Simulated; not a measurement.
Species: aziridine, C2H5N, net charge 0, singlet state. SMILES: C1CN1
Geometry: optimised at B3LYP-D3(BJ)/def2-TZVP.

Wanted: enthalpy of formation at 298 K, in kcal/mol. Terms: no dispersion term unless named; spin-orbit terms left out; frozen cores in correlated levels; six Cartesian d functions in 6-31G* and its kin unless marked 5d; non-relativistic; open shells spin-unrestricted. Ab initio and DFT rows: single points at B3LYP-D3(BJ) geometries, with unscaled harmonic terms from B3LYP/6-31G* at its own minima, enthalpies of formation by atomisation with measured atoms.

```json
[
 {"species": "C1CN1", "coefficient": "+1", "E at MP2/6-31G*, Eh": "-133.46015", "E at wB97X-V/def2-TZVPD, Eh": "-133.93457", "H(298 K) - E, kcal/mol": "46.86"},
 {"species": "C atom", "coefficient": "-2", "E at MP2/6-31G*, Eh": "-37.73297", "E at wB97X-V/def2-TZVPD, Eh": "-37.84665", "H(298 K) - E, kcal/mol": "-"},
 {"species": "H atom", "coefficient": "-5", "E at MP2/6-31G*, Eh": "-0.49823", "E at wB97X-V/def2-TZVPD, Eh": "-0.50049", "H(298 K) - E, kcal/mol": "-"},
 {"species": "N atom", "coefficient": "-1", "E at MP2/6-31G*, Eh": "-54.45701", "E at wB97X-V/def2-TZVPD, Eh": "-54.58636", "H(298 K) - E, kcal/mol": "-"}
]
```

The atoms take no thermal term, since their enthalpies of formation at 0 K are used: the result is the sum of coefficient times E, plus the molecule's thermal term, plus number times (enthalpy of formation minus H(298) - H(0)) over the atoms. Measured values of the atoms (G2/97 table in ASE), kcal/mol:

```tsv
atom	number	enthalpy of formation of the gas at 0 K	H(298) - H(0) of the element's standard state
C	2	169.98	0.25
H	5	51.63	1.01
N	1	112.53	1.04
```

Measured values: G2/97 table in ASE (Curtiss et al.); they hold spin-orbit and core effects, anharmonicity.  Value to compare with, the measured value: 30.2 kcal/mol. 1 Eh = 627.5095 kcal/mol.

Problem. Compute it at each level from the table, and compare with the measured value.

Solution. 
- MP2/6-31G*: the sum of coefficient times E is -1.04605 Eh, or -656.41 kcal/mol; the thermal terms add 46.86; the atoms' measured terms add 704.05. Result: 94.5 kcal/mol. Its error against the measured value is 64.3 kcal/mol.
- wB97X-V/def2-TZVPD: the sum of coefficient times E is -1.15246 Eh, or -723.18 kcal/mol; the thermal terms add 46.86; the atoms' measured terms add 704.05. Result: 27.7 kcal/mol. Its error against the measured value is -2.5 kcal/mol.
